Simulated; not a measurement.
Chalcopyrite CuGaS2 was calculated with r²SCAN-D4 (PAW).

Settings: plane-wave cutoff 560 eV, 10×10×10 k mesh, Fermi–Dirac smearing 0.01 eV, no spin polarisation, scalar-relativistic PAW data made under PBE.

Shape and atoms are relaxed at each volume.

The direct gap at Γ against volume; x = 100 ln(V/18.351 Å³). One gap is withheld.

```tsv
V (Å³/atom)	x	gap (eV)
17.617	-4.08	?
17.984	-2.02	1.435
18.351	0.00	1.322
18.718	1.98	1.214
19.086	3.93	1.111
```

Fit a straight line to the rows shown, give the volume deformation potential and predict the withheld gap.

Means of the 4 rows: x̄ = 0.973, ȳ = 1.2705 eV. Σ(x − x̄)(y − ȳ) = -1.0710 and Σ(x − x̄)² = 19.663, so the slope is -0.0545 eV per unit of x, and dE_g/d ln V = -5.5 eV. At x = -4.08: 1.2705 + (-0.0545) × (-4.08 − (0.973)) = 1.546 eV. The run gives 1.553 eV, 0.007 eV above the line, as the curve bends the same way over all rows.

Measured, for comparison: band gap 2.5 eV (temperature not stated, not corrected to a static lattice, direct or pseudo-direct at Γ; as tabulated in Ghosh et al. (2024), arXiv:2401.16805).

Spin–orbit coupling is not included.

Note: the bulk modulus comes from volumes at which shape and atoms were relaxed.

The program is a quantum-chemistry and plane-wave code.
